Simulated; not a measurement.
# C₃H₄O₂S: single points with varied inputs

How do the results and run time of C₃H₄O₂S respond when the settings are drawn wide?

Program: an electronic-structure code, Gaussian basis. Level of theory: the settings change from run to run. These are calculated values, not measurements.

### Step 1. The molecule

An earlier PBE0-D4 in a triple-zeta def2 set relaxation fixed the geometry.

SMILES `O=S1(=O)C=CC1`, 10 atoms, charge 0, spin multiplicity 1.

Atoms are counted from 1 here; the program's logs count them from 0.

Bond lengths: O1–S2 1.433 Å, S2–O3 1.433 Å, S2–C4 1.769 Å, S2–C6 1.821 Å, C4–C5 1.331 Å, C4–H7 1.080 Å, C5–C6 1.508 Å, C5–H8 1.083 Å, C6–H9 1.091 Å, C6–H10 1.091 Å. Angles: O1–S2–O3 119.6°, O1–S2–C4 113.4°, O1–S2–C6 112.8°, O3–S2–C4 113.4°, O3–S2–C6 112.8°, C4–S2–C6 77.3°, S2–C4–C5 93.0°, S2–C4–H7 132.1°, C5–C4–H7 134.8°, C4–C5–C6 104.2°, C4–C5–H8 129.1°, C6–C5–H8 126.7°, S2–C6–C5 85.4°, S2–C6–H9 113.0°, S2–C6–H10 113.0°, C5–C6–H9 115.9°, C5–C6–H10 115.9°, H9–C6–H10 111.3°.

### Step 2. r2SCAN50/6-31G

Options: unrestricted orbitals, coordinates scaled by 1.12, D3(BJ) with three-body dispersion, relativity set to none.

Contents of in.yaml:

```yaml
crystal:
  periodic: [false, false, false]
  atoms:
    - {symbol: O, position_ang: [-1.000526, -1.584714, 1.660191]}
    - {symbol: S, position_ang: [0.153711, -1.083822, 0.663954]}
    - {symbol: O, position_ang: [1.564893, -1.847688, 0.636909]}
    - {symbol: C, position_ang: [-0.515802, -0.604188, -1.137867]}
    - {symbol: C, position_ang: [-0.281251, 0.852758, -0.924370]}
    - {symbol: C, position_ang: [0.351539, 0.946088, 0.638222]}
    - {symbol: H, position_ang: [-0.947489, -1.274484, -2.047847]}
    - {symbol: H, position_ang: [-0.487103, 1.779616, -1.678847]}
    - {symbol: H, position_ang: [-0.351772, 1.503830, 1.466861]}
    - {symbol: H, position_ang: [1.513810, 1.312603, 0.722792]}
basis:
  gaussian: {orbitals: 6-31G}
magnetization: {spin_polarized: true, initial_magnetization: 0}
hamiltonian: {xc: {name: r2SCAN50}, dispersion: d3bjatm, pseudopotentials: {relativity: none}}
output: {forces: true}
```

On the command line:

```bash
> dft run in.yaml --threads 4 --pin off --events-out ev --progress --plain --max-ram 10444MiB
```

The log of the run (excerpt; [...] marks lines left out):

```text
Functional definition: r2SCAN50
  name "r2SCAN50"
  cite "Bursch, Neugebauer, Ehlert & Grimme, J. Chem. Phys. 156, 134105 (2022) doi:10.1063/5.0086040"
  cite "Furness, Kaplan, Ning, Perdew & Sun, J. Phys. Chem. Lett. 11, 8208 (2020) doi:10.1021/acs.jpclett.0c02405"
  cite "Furness, Kaplan, Ning, Perdew & Sun, J. Phys. Chem. Lett. 11, 9248 (2020) doi:10.1021/acs.jpclett.0c03077"
  parent r2scan
[...]
805 factors; integrals over basis functions are off by at most 2.5e-4 eV
[...]
mean field -18085.11134396 eV, -664.6155833619 hartree, gradient 2.2e-5 eV, S^2 0.110420; 3 other end points of the search recorded, 0 dependent functions left out
[...]
reference -18085.11134813 eV, -664.6155835152 hartree; 27, 27 occupied and 39, 39 virtual orbitals, 805 factors
Total energy: -18085.19781108 eV, -664.6187609698 hartree
Atom 0 at    -1.000526    -1.584714     1.660191 Å, force    -0.031634    -0.110917     0.118968 eV/Å
Atom 1 at     0.153711    -1.083822     0.663954 Å, force    -0.411847     2.020756    -1.552070 eV/Å
Atom 2 at     1.564893    -1.847688     0.636909 Å, force     0.084063    -0.122738     0.072790 eV/Å
Atom 3 at    -0.515802    -0.604188    -1.137867 Å, force     0.383163     4.422483    -0.176334 eV/Å
Atom 4 at    -0.281251     0.852758    -0.924370 Å, force    -0.272364    -3.334897     0.174439 eV/Å
Atom 5 at     0.351539     0.946088     0.638222 Å, force    -0.324629     1.160980    -1.112347 eV/Å
Atom 6 at    -0.947489    -1.274484    -2.047847 Å, force     1.361370     1.998995     2.899168 eV/Å
Atom 7 at    -0.487103     1.779616    -1.678847 Å, force     0.629362    -2.869500     2.316013 eV/Å
Atom 8 at    -0.351772     1.503830     1.466861 Å, force     1.903654    -1.850349    -2.412265 eV/Å
Atom 9 at     1.513810     1.312603     0.722792 Å, force    -3.321138    -1.314814    -0.328361 eV/Å
Dipole moment:    -0.203617     1.193336    -0.817184 e Å
```

Run time: 6.5 s. Hardware: 4 threads of Arm Neoverse V2, shared host.

Largest force 4.443 eV/Å, dipole 7.02 D, ⟨S²⟩ 0.110. The spin excess of 0.11 shows a contaminated determinant.

### Step 3. wB97X-V/pcseg-2

Options: atoms shaken by 0.08 Å.

Contents of in.yaml:

```yaml
crystal:
  periodic: [false, false, false]
  atoms:
    - {symbol: O, position_ang: [-0.838833, -1.331645, 1.427209]}
    - {symbol: S, position_ang: [0.157504, -0.921299, 0.656772]}
    - {symbol: O, position_ang: [1.400848, -1.606234, 0.501322]}
    - {symbol: C, position_ang: [-0.350321, -0.493266, -0.970364]}
    - {symbol: C, position_ang: [-0.244152, 0.813322, -0.950233]}
    - {symbol: C, position_ang: [0.315638, 0.762158, 0.689625]}
    - {symbol: H, position_ang: [-0.901536, -1.171514, -1.844364]}
    - {symbol: H, position_ang: [-0.483380, 1.561803, -1.537036]}
    - {symbol: H, position_ang: [-0.316270, 1.395332, 1.280541]}
    - {symbol: H, position_ang: [1.452612, 1.028015, 0.632594]}
basis:
  gaussian: {orbitals: pcseg-2}
hamiltonian: {xc: {name: wB97X-V}}
output: {forces: true}
```

The command is unchanged.

The log of the run (excerpt; [...] marks lines left out):

```text
Functional definition: wB97X-V
  name "wB97X-V"
  cite "Mardirossian & Head-Gordon, Phys. Chem. Chem. Phys. 16, 9904 (2014) doi:10.1039/C3CP54374A"
  cite "Becke, J. Chem. Phys. 107, 8554 (1997) doi:10.1063/1.475007"
  cite "Vydrov & Van Voorhis, J. Chem. Phys. 133, 244103 (2010) doi:10.1063/1.3521275"
[...]
      + integral(e_c_pw_opposite_spin*poly(b97_u_opposite, cos0, cos1)) + vv10(b, c)
1251 factors; their error is unknown
294 factors; integrals over basis functions are off by at most 8.6e-6 eV
[...]
mean field -18100.57079633 eV, -665.1837077577 hartree, gradient 1.9e-5 eV, S^2 0.000000; 0 other end points of the search recorded, 0 dependent functions left out
[...]
reference -18100.57079415 eV, -665.1837076774 hartree; 27, 27 occupied and 213, 213 virtual orbitals, 1251 factors
Total energy: -18100.57079415 eV, -665.1837076774 hartree
Atom 0 at    -0.838833    -1.331645     1.427209 Å, force    -7.514939    -3.695434     6.561588 eV/Å
Atom 1 at     0.157504    -0.921299     0.656772 Å, force     6.213047     1.541296    -8.096046 eV/Å
Atom 2 at     1.400848    -1.606234     0.501322 Å, force     0.591937    -0.274909     1.014203 eV/Å
Atom 3 at    -0.350321    -0.493266    -0.970364 Å, force    -3.266686    -3.074261    -4.294762 eV/Å
Atom 4 at    -0.244152     0.813322    -0.950233 Å, force     2.305743    -4.319766     7.005576 eV/Å
Atom 5 at     0.315638     0.762158     0.689625 Å, force     2.928610     4.610318    -3.377020 eV/Å
Atom 6 at    -0.901536    -1.171514    -1.844364 Å, force     1.841251     1.604618     2.393433 eV/Å
Atom 7 at    -0.483380     1.561803    -1.537036 Å, force    -0.942086     3.712872    -2.801559 eV/Å
Atom 8 at    -0.316270     1.395332     1.280541 Å, force    -0.020898    -0.026481     0.880741 eV/Å
Atom 9 at     1.452612     1.028015     0.632594 Å, force    -2.135978    -0.078254     0.713847 eV/Å
Dipole moment:    -0.230943     0.797488    -0.376652 e Å
```

Run time: 8 s. Hardware: 4 threads of Arm Neoverse V2, shared host; peak memory 0.82 GiB.

Largest force 10.639 eV/Å, dipole 4.38 D.

### Step 4. HSE06/6-31G*

This run has charge +1, multiplicity 2.

Contents of in.yaml:

```yaml
crystal:
  periodic: [false, false, false]
  atoms:
    - {symbol: O, position_ang: [-0.893327, -1.414923, 1.482313]}
    - {symbol: S, position_ang: [0.137242, -0.967698, 0.592816]}
    - {symbol: O, position_ang: [1.397226, -1.649722, 0.568668]}
    - {symbol: C, position_ang: [-0.460537, -0.539454, -1.015952]}
    - {symbol: C, position_ang: [-0.251117, 0.761391, -0.825330]}
    - {symbol: C, position_ang: [0.313874, 0.844722, 0.569841]}
    - {symbol: H, position_ang: [-0.845972, -1.137932, -1.828435]}
    - {symbol: H, position_ang: [-0.434913, 1.588943, -1.498970]}
    - {symbol: H, position_ang: [-0.314082, 1.342706, 1.309697]}
    - {symbol: H, position_ang: [1.351616, 1.171967, 0.645350]}
basis:
  gaussian: {orbitals: "6-31G*"}
total_charge: 1
magnetization: {spin_polarized: true, initial_magnetization: 1}
hamiltonian: {xc: {name: HSE06}}
```

The command is unchanged.

The log of the run (excerpt; [...] marks lines left out):

```text
Functional definition: HSE06
  name "HSE06"
  cite "Heyd, Scuseria & Ernzerhof, J. Chem. Phys. 118, 8207 (2003) doi:10.1063/1.1564060"
  cite "Krukau, Vydrov, Izmaylov & Scuseria, J. Chem. Phys. 125, 224106 (2006) doi:10.1063/1.2404663"
  cite "Heyd & Scuseria, J. Chem. Phys. 120, 7274 (2004) doi:10.1063/1.1668634"
  cite "Ernzerhof & Perdew, J. Chem. Phys. 109, 3313 (1998) doi:10.1063/1.476928"
  cite "Perdew, Burke & Ernzerhof, Phys. Rev. Lett. 77, 3865 (1996) doi:10.1103/PhysRevLett.77.3865"
  parent pbe
[...]
  # The whole range is PBE's own exchange, as in plane waves. The composition of these papers is wPBEh.
[...]
980 factors; integrals over basis functions are off by at most 1.4e-3 eV
109 factors; integrals over basis functions are off by at most 2.0e-7 eV
[...]
mean field -18079.12581426 eV, -664.3956192024 hartree, gradient 1.2e-5 eV, S^2 0.761218; 7 other end points of the search recorded, 0 dependent functions left out
reference -18079.12583865 eV, -664.3956200988 hartree; 27, 26 occupied and 75, 76 virtual orbitals, 980 factors
Total energy: -18079.12583865 eV, -664.3956200988 hartree
```

Wall time 6 s (4 threads of Arm Neoverse V2, shared host).

⟨S²⟩ 0.761.

### Step 5. wB97/def2-SVP

This run has unrestricted orbitals, a grid of angular degree 47, the search for lower states set to off.

Changes to in.yaml since step 4:

```diff
@@ -14,5 +14,6 @@
 basis:
-  gaussian: {orbitals: "6-31G*"}
-total_charge: 1
-magnetization: {spin_polarized: true, initial_magnetization: 1}
-hamiltonian: {xc: {name: HSE06}}
+  gaussian: {orbitals: def2-SVP, final_grid: {core_spheres: 20, valence_spheres: 16, degree: 47}}
+magnetization: {spin_polarized: true, initial_magnetization: 0}
+hamiltonian: {xc: {name: wB97}}
+scf: {lower_state_search: off}
+output: {forces: true}
```

Launched as before.

The log of the run (excerpt; [...] marks lines left out):

```text
Functional definition: wB97
  name "wB97"
  cite "Chai & Head-Gordon, J. Chem. Phys. 128, 084106 (2008) doi:10.1063/1.2834918"
  cite "Becke, J. Chem. Phys. 107, 8554 (1997) doi:10.1063/1.475007"
[...]
  # The coefficients of nought are those of the uniform gas.
[...]
      + integral(e_c_pw_opposite_spin*poly(b97_u_opposite, 1, cos1, cos2, cos3, cos4))
[...]
1197 factors; their error is unknown
345 factors; integrals over basis functions are off by at most 1.3e-5 eV
[...]
mean field -18091.57612498 eV, -664.8531596822 hartree, gradient 6.5e-6 eV, S^2 0.000000; 0 other end points of the search recorded, 0 dependent functions left out
[...]
reference -18091.57611759 eV, -664.8531594106 hartree; 27, 27 occupied and 81, 81 virtual orbitals, 1197 factors
Total energy: -18091.57611759 eV, -664.8531594106 hartree
[...]
Atom 1 at     0.137242    -0.967698     0.592816 Å, force    -0.086876     0.691172    -0.396062 eV/Å
Atom 2 at     1.397226    -1.649722     0.568668 Å, force     1.235491    -0.538428    -0.122289 eV/Å
Atom 3 at    -0.460537    -0.539454    -1.015952 Å, force     0.042848    -0.040080     0.117778 eV/Å
Atom 4 at    -0.251117     0.761391    -0.825330 Å, force     0.050106     0.089473     0.102663 eV/Å
Atom 5 at     0.313874     0.844722     0.569841 Å, force    -0.068678    -0.244382    -0.109423 eV/Å
Atom 6 at    -0.845972    -1.137932    -1.828435 Å, force    -0.171691    -0.258496    -0.364107 eV/Å
Atom 7 at    -0.434913     1.588943    -1.498970 Å, force    -0.085868     0.351002    -0.305364 eV/Å
Atom 8 at    -0.314082     1.342706     1.309697 Å, force    -0.225193     0.156993     0.260333 eV/Å
Atom 9 at     1.351616     1.171967     0.645350 Å, force     0.365043     0.096465     0.025006 eV/Å
Dipole moment:    -0.143030     0.815068    -0.568058 e Å
Checks for a lower state left out: stability, starts, cluster_reference, orbital_swaps, neighbouring_geometries, increment
```

Wall time 2.1 s (4 threads of Arm Neoverse V2, shared host).

Largest force 1.354 eV/Å, dipole 4.82 D, ⟨S²⟩ 0.000.

[end of part 1 of 2]
